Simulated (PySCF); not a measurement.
C2H6O, charge -1, doublet, at the geometry of the source list (a state made from the parent by changing its charge; the spin is typed, not shown lowest) (in this run its highest filled SCF level lies above zero, so its values depend strongly on the basis, on diffuse functions most of all); B3LYP/STO-3G (PySCF).

Input for PySCF:
```python
from pyscf import gto, scf, dft

mol = gto.M(
    atom='''
C     1.16640000    0.05490000   -0.08030000
O    -0.03540000    0.25290000   -0.77830000
C    -1.17010000   -0.02840000   -0.00110000
H     1.26910000   -0.98730000    0.24800000
H     1.22750000    0.70680000    0.80050000
H     1.97150000    0.29950000   -0.76960000
H    -1.17600000   -1.07450000    0.33100000
H    -2.03540000    0.15660000   -0.63370000
H    -1.21760000    0.61960000    0.88340000
''',
    basis='sto-3g',
    charge=-1,
    spin=1,
    verbose=4,
)

mf = dft.UKS(mol)
mf.xc = 'b3lyp'
mf.grids.atom_grid = (150, 974)
mf.kernel()
```

What does PySCF print? Leave out banner, timings and long lists.


```
PySCF version 2.14.0

[INPUT] verbose = 4
[INPUT] num. atoms = 9
[INPUT] num. electrons = 27
[INPUT] charge = -1
[INPUT] spin (= nelec alpha-beta = 2S) = 1
[INPUT] symmetry False subgroup None
[INPUT] Mole.unit = angstrom
[INPUT] Symbol           X                Y                Z      unit          X                Y                Z       unit  Magmom
[INPUT]  1 C      1.166400000000   0.054900000000  -0.080300000000 AA    2.204176551693   0.103745964239  -0.151745007803 Bohr   0.0
[INPUT]  2 O     -0.035400000000   0.252900000000  -0.778300000000 AA   -0.066896304810   0.477911736903  -1.470773842749 Bohr   0.0
[INPUT]  3 C     -1.170100000000  -0.028400000000  -0.001100000000 AA   -2.211168538354  -0.053668221938  -0.002078698737 Bohr   0.0
[INPUT]  4 H      1.269100000000  -0.987300000000   0.248000000000 AA    2.398251424686  -1.865726602783   0.468652078892 Bohr   0.0
[INPUT]  5 H      1.227500000000   0.706800000000   0.800500000000 AA    2.319638817904   1.335658424843   1.512725762714 Bohr   0.0
[INPUT]  6 H      1.971500000000   0.299500000000  -0.769600000000 AA    3.725595054580   0.565972974307  -1.454333225465 Bohr   0.0
[INPUT]  7 H     -1.176000000000  -1.074500000000   0.331000000000 AA   -2.222317922489  -2.030510720845   0.625499347231 Bohr   0.0
[INPUT]  8 H     -2.035400000000   0.156600000000  -0.633700000000 AA   -3.846348553940   0.295931111107  -1.197519445137 Bohr   0.0
[INPUT]  9 H     -1.217600000000   0.619600000000   0.883400000000 AA   -2.300930529270   1.170874306781   1.669384058441 Bohr   0.0

nuclear repulsion = 84.1888614678707
number of shells = 15
number of NR pGTOs = 63
number of NR cGTOs = 21
basis = sto-3g
ecp = {}

******** <class 'pyscf.dft.uks.UKS'> ********
method = UKS
initial guess = minao
damping factor = 0
level_shift factor = 0
DIIS = <class 'pyscf.scf.diis.CDIIS'>
diis_start_cycle = 1
diis_space = 8
diis_damp = 0
SCF conv_tol = 1e-09
SCF conv_tol_grad = None
SCF max_cycles = 50
direct_scf = True
direct_scf_tol = 1e-13
number electrons alpha = 14  beta = 13
XC library pyscf.dft.libxc version 7.1.2
    S. Lehtola, C. Steigemann, M. J. T. Oliveira, and M. A. L. Marques,  SoftwareX 7, 1–5 (2018)
XC functionals = b3lyp
    P. J. Stephens, F. J. Devlin, C. F. Chabalowski, and M. J. Frisch,  J. Phys. Chem. 98, 11623 (1994)
radial grids:
    Treutler-Ahlrichs [JCP 102, 346 (1995); DOI:10.1063/1.469408] (M4) radial grids

becke partition: Becke, JCP 88, 2547 (1988); DOI:10.1063/1.454033
pruning grids: <function nwchem_prune>
grids dens level: 3
symmetrized grids: False
atomic radii adjust function: <function treutler_atomic_radii_adjust>
User specified grid scheme (150, 974)
small_rho_cutoff = 0
Set gradient conv threshold to 3.16228e-05
tot grids = 732784
init E= -153.203306693689

cycle= 1 E= -152.426860889334  delta_E= 0.776  |g|= 0.444  |ddm|= 3.06
cycle= 2 E= -152.246513508773  delta_E= 0.18  |g|= 0.722  |ddm|= 3.22
cycle= 3 E= -152.579684928428  delta_E= -0.333  |g|= 0.0557  |ddm|= 2.24
cycle= 4 E= -152.581425417098  delta_E= -0.00174  |g|= 0.0238  |ddm|= 0.115
cycle= 5 E= -152.581796635207  delta_E= -0.000371  |g|= 0.00255  |ddm|= 0.0439
cycle= 6 E= -152.5818055949  delta_E= -8.96e-06  |g|= 0.000801  |ddm|= 0.0173
cycle= 7 E= -152.581806510989  delta_E= -9.16e-07  |g|= 0.000131  |ddm|= 0.00586
cycle= 8 E= -152.581806538428  delta_E= -2.74e-08  |g|= 0.00011  |ddm|= 0.00156
cycle= 9 E= -152.581806547501  delta_E= -9.07e-09  |g|= 1.19e-05  |ddm|= 0.000377
cycle= 10 E= -152.58180654782  delta_E= -3.18e-10  |g|= 2.88e-06  |ddm|= 0.000126
Extra cycle  E= -152.581806547843  delta_E= -2.37e-11  |g|= 1.66e-06  |ddm|= 3.04e-05
converged SCF energy = -152.581806547843  <S^2> = 0.75329367  2S+1 = 2.003291
```
